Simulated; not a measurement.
# BHS (triplet): the correlation ladder, def2-QZVPP

How much of the correlation energy of BHS (triplet) does each wave-function method recover here?

The runs use an electronic-structure code, Gaussian basis; def2-QZVPP, core rule «outside noble gas», up to 6 orbitals frozen.

To be run: UHF; ROHF; CCSD(T) on UHF.

2 further runs of the same task are left out: 2 set aside as unsound or not needed.

## 1. What is computed

The geometry is a PBE0/def2-TZVP stationary point (not a proven minimum).

3 atoms, charge 0, spin multiplicity 3.

Atoms are counted from 1 here; the program's logs count them from 0.

Bond lengths: B1–S2 1.710 Å, S2–H3 1.369 Å. Angles: B1–S2–H3 103.8°.

As a file:

```xyz
3
charge 0, multiplicity 3
B     0.00000    0.08930    1.29331
S     0.00000   -0.06862   -0.40908
H     0.00000    1.22510   -0.85791
```

In the tables R marks a restricted open-shell determinant and U an unrestricted one; energies count from the table's Hartree-Fock row.

## 2. UHF

Contents of in.yaml:

```yaml
crystal:
  periodic: [false, false, false]
  atoms:
    - {symbol: B, position_ang: [0.000000, 0.089300, 1.293314]}
    - {symbol: S, position_ang: [0.000000, -0.068618, -0.409085]}
    - {symbol: H, position_ang: [0.000000, 1.225097, -0.857906]}
basis:
  gaussian: {orbitals: "def2-QZVPP.json"}
magnetization: {spin_polarized: true, initial_magnetization: 2}
hamiltonian: {xc: hf}
output: {orbitals: {seedname: orbitals}}
```

Launch:

```console
$ dft run in.yaml --threads 1 --pin off --events-out ev --progress --plain --max-ram 2393MiB
```

Standard output:

```text
Functional definition: HF
  name "HF"
  cite "Fock, Z. Phys. 61, 126 (1930) doi:10.1007/BF01340294"
  parent pbe
  exchange = exact_x
  correlation = 0
732 factors; their error is unknown
mean field evaluation 1: about -11500.7337 eV, gradient 9.7e0 eV
mean field evaluation 2: about -11502.1185 eV, gradient 5.0e0 eV
mean field evaluation 4: about -11502.8039 eV, gradient 1.4e0 eV
mean field evaluation 8: about -11502.8678 eV, gradient 1.6e-1 eV
mean field evaluation 16: about -11500.7910 eV, gradient 9.7e0 eV
mean field evaluation 32: about -11501.8624 eV, gradient 5.9e-1 eV
mean field -11502.92635717 eV, -422.7247466624 hartree, gradient 2.2e-5 eV, S^2 2.022305; 0 other end points of the search recorded, 0 dependent functions left out
reference -11502.92635717 eV, -422.7247466624 hartree; 12, 10 occupied and 145, 147 virtual orbitals, 732 factors
Total energy: -11502.92635717 eV, -422.7247466624 hartree
```

Wall time 4 s (1 thread of Arm Neoverse V2, shared host); peak memory 0.28 GiB.

From the report: ⟨S²⟩ of the determinant 2.022 (pure triplet: 2.00).

## 3. ROHF

Edit in.yaml of step 2 so:

```diff
@@ -8,3 +8,3 @@
   gaussian: {orbitals: "def2-QZVPP.json"}
-magnetization: {spin_polarized: true, initial_magnetization: 2}
+magnetization: {spin_polarized: false, initial_magnetization: 2}
 hamiltonian: {xc: hf}
```

Same command.

Standard output:

```text
Functional definition: HF
  name "HF"
  cite "Fock, Z. Phys. 61, 126 (1930) doi:10.1007/BF01340294"
  parent pbe
  exchange = exact_x
  correlation = 0
732 factors; their error is unknown
mean field evaluation 1: about -11500.8915 eV, gradient 1.0e1 eV
mean field evaluation 2: about -11502.2941 eV, gradient 5.1e0 eV
mean field evaluation 4: about -11502.7766 eV, gradient 9.3e-1 eV
mean field evaluation 8: about -11502.7826 eV, gradient 1.1e-1 eV
mean field evaluation 16: about -11502.8398 eV, gradient 6.0e-4 eV
mean field evaluation 32: about -11501.9648 eV, gradient 1.2e0 eV
mean field -11502.83976249 eV, -422.7215643665 hartree, gradient 2.1e-5 eV, S^2 2.000000; 0 other end points of the search recorded, 0 dependent functions left out
reference -11502.83976249 eV, -422.7215643665 hartree; 12, 10 occupied and 145, 147 virtual orbitals, 732 factors
Total energy: -11502.83976249 eV, -422.7215643665 hartree
```

It took 3.4 s on 1 thread of Arm Neoverse V2, shared host; peak memory 0.28 GiB.

## 4. CCSD(T) on UHF

Edit in.yaml of step 3 so:

```diff
@@ -8,4 +8,3 @@
   gaussian: {orbitals: "def2-QZVPP.json"}
-magnetization: {spin_polarized: false, initial_magnetization: 2}
-hamiltonian: {xc: hf}
-output: {orbitals: {seedname: orbitals}}
+magnetization: {spin_polarized: true, initial_magnetization: 2}
+correlation: {method: ccsd_t, electrons: outside_noble_gas}
```

Launch:

```console
$ dft run in.yaml --threads 4 --pin off --events-out ev --progress --plain --max-ram 9574MiB
```

Standard output, shortened:

```text
Functional definition: HF
  name "HF"
  cite "Fock, Z. Phys. 61, 126 (1930) doi:10.1007/BF01340294"
  parent pbe
[...]
943 factors; integrals over basis functions are off by at most 1.1e-3 eV
[...]
mean field -11502.92647011 eV, -422.7247508130 hartree, gradient 2.0e-6 eV, S^2 2.022305; 2 other end points of the search recorded, 0 dependent functions left out
determinant -11502.92647011 eV, -422.7247508130 hartree, with singles and doubles -11510.31600952 eV, -422.9963113774 hartree
determinant -11501.81086947 eV, -422.6837532457 hartree, with singles and doubles -11509.12947847 eV, -422.9527071657 hartree
6 core orbitals not correlated: weight in the atoms' cores, before any rotation towards them, 1.000 or more for the frozen orbitals, at most 0.000 for the correlated occupied ones
reference -11502.92647011 eV, -422.7247508130 hartree; 6, 4 occupied and 145, 147 virtual orbitals, 943 factors
second order -6.59897067 eV of doubles, -0.00000000 eV of singles
cycle   1  -7.23087255 eV  change   -6.4e-1 eV  update   2.5e-2
[...]
cycle  10  -7.26934637 eV  change    5.5e-7 eV  update   7.7e-6
perturbative correction -0.38085285 eV, -0.0139960840 hartree
Total energy: -11510.57666933 eV, -423.0058904486 hartree
```

Run time: 11 s. Hardware: 4 threads of Arm Neoverse V2, shared host; peak memory 1.6 GiB.

From the report: ⟨S²⟩ of the determinant 2.022 (pure triplet: 2.00); correlation -7.6502 eV; T1 0.023; largest double amplitude 0.04.

## 5. Misses and costs

No level here is safe as a reference; UCCSD(T) serves as a yardstick only. Rows without a time come out of other runs: HF, MP2 and CCSD of CCSD(T), CCSDT of CCSDT(Q).

Differences are taken before rounding.

| method | energy from the lowest ROHF (meV) | from UCCSD(T) (meV) | time |
| --- | --- | --- | --- |
| ROHF | 0.0 | +7736.9 |  |
| UHF | -86.7 | +7650.2 |  |
| UMP2 | -6685.7 | +1051.2 |  |
| UCCSD | -7356.1 | +380.9 |  |
| UCCSD(T) | -7736.9 | 0 | 11 s |

## 6. Summary of results

| quantity | value |
| --- | --- |
| UCCSD(T) from the ROHF energy | -7.7369 eV |
| UMP2 from UCCSD(T) | +1051.2 meV |
